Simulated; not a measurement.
# Cohesive energy of some alkali halides

Method: LDA (PAW). References are measured values corrected to a static lattice or taken at low temperature (these still hold zero-point motion).

Values in eV/atom.

```
solid           reference   LDA  error (eV/atom)
--------------  ---------  ----  ---------------
CsCl-type CsCl      3.33†  3.50            +0.17
rock-salt LiF        4.46  4.93            +0.47
rock-salt RbCl       3.32  3.47            +0.15
rock-salt KF         3.85  4.27            +0.42
rock-salt NaF        3.97  4.37            +0.40
rock-salt KCl        3.37  3.53            +0.16
rock-salt NaCl       3.34  3.49            +0.15
rock-salt LiCl       3.59  3.82            +0.23
```

Over these 8 solids the mean error is +0.27 eV/atom, the mean absolute error 0.27 eV/atom (median 0.20 eV/atom), and the worst case rock-salt LiF at +0.47 eV/atom; the value is above the reference in 8 of 8 cases.

All these references are brought to a static lattice.

Spin–orbit coupling is left out, also for the solids with elements from indium on (CsCl-type CsCl); its size isn't shown.

† marks references with one source in our tables, § those from which another value on file, of any temperature, differs by over 15 %.

Differences are worked out from the printed values.

Free atoms are spin-polarised, in the lowest state found; at levels without +SOC their spin–orbit coupling is left out. Each level is taken at its own relaxed cell. The program's density-functional and Hartree–Fock values are scalar-relativistic unless marked +SOC, with PAW data made under PBE.

Not in this set, of the alkali halides with a reference value in our tables and a result at some level: 5 for spin–orbit terms of free atoms that are large (Br, In, Sn, Te, I, elements past barium) (CsCl-type CsBr, CsCl-type CsI, rock-salt KBr, rock-salt LiBr, rock-salt RbBr); 2 for sources at odds (rock-salt KI, rock-salt NaI). These can be a level's worst cases. At least 5 more with a reference value are held back for tests. Layered and molecular crystals are counted apart.

References as tabulated in Mejia-Rodriguez and Trickey (2018), arXiv:1807.09216; Doll and Stoll (1997), arXiv:cond-mat/9707218; Doll and Stoll (1998), arXiv:cond-mat/9801031. Worked out here from the CRC Handbook's enthalpies at 298 K, with a Debye model for the thermal and zero-point parts: CsCl.
